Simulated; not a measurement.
ZrSe2:
```
ZrSe2
1.0
    3.73585     0.00000     0.00000
   -1.86793     3.23534     0.00000
    0.00000     0.00000     6.03505
Zr Se
1 2
Direct
  0.00000   0.00000   0.00000
  0.33333   0.66667   0.26482
  0.66667   0.33333   0.73518
```

Relaxed with PBE+D3(BJ). Special points in fractions of this cell's reciprocal vectors: Γ (0.000, 0.000, 0.000); M (0.500, 0.000, 0.000); K (0.333, 0.333, 0.000); A (0.000, 0.000, 0.500); L (0.500, 0.000, 0.500); H (0.333, 0.333, 0.500).

Q: List the band energies nearest the Fermi level at these points for PBE+D3(BJ) with spin–orbit coupling in a plane-wave PAW code.

A: In eV from the Fermi level; about four levels below and three above (degenerate sets whole), none deeper than 8.9 eV; points with the same levels are listed once.

```json
[
 {"k": "Γ", "below": "-2.73 -2.73 -0.45 -0.45", "above": "0.01 0.01 0.09 0.09"},
 {"k": "M", "below": "-2.57 -2.57 -1.58 -1.58", "above": "0.22 0.22 2.49 2.49"},
 {"k": "K", "below": "-2.58 -2.58 -1.94 -1.94", "above": "1.69 1.69 2.44 2.44"},
 {"k": "A", "below": "-0.56 -0.56 -0.26 -0.26", "above": "0.87 0.87 0.87 0.87"},
 {"k": "L", "below": "-0.95 -0.95 -0.02 -0.02", "above": "2.49 2.49 2.89 2.89"},
 {"k": "H", "below": "-2.28 -2.28 -2.23 -2.23", "above": "1.75 1.75 1.87 1.87"}
]
```

Space group P-3m1 (CdI2 type). Symmetry was held in the PBE+D3(BJ) relaxation; of distortions, only those at the zone centre were tested. The run is not spin-polarised. The measured gap is 1.18 eV (fundamental, indirect; temperature not stated; sources disagree; as given in Miłosz Rybak, Tomasz Woźniak, Magdalena Birowska et al., Nanomaterials (2022), arXiv:2210.12074), which this level misses. The Fermi level of a semimetal is unsure by some 0.05 eV on such meshes.

Potentials: the later of the program's two PAW sets.
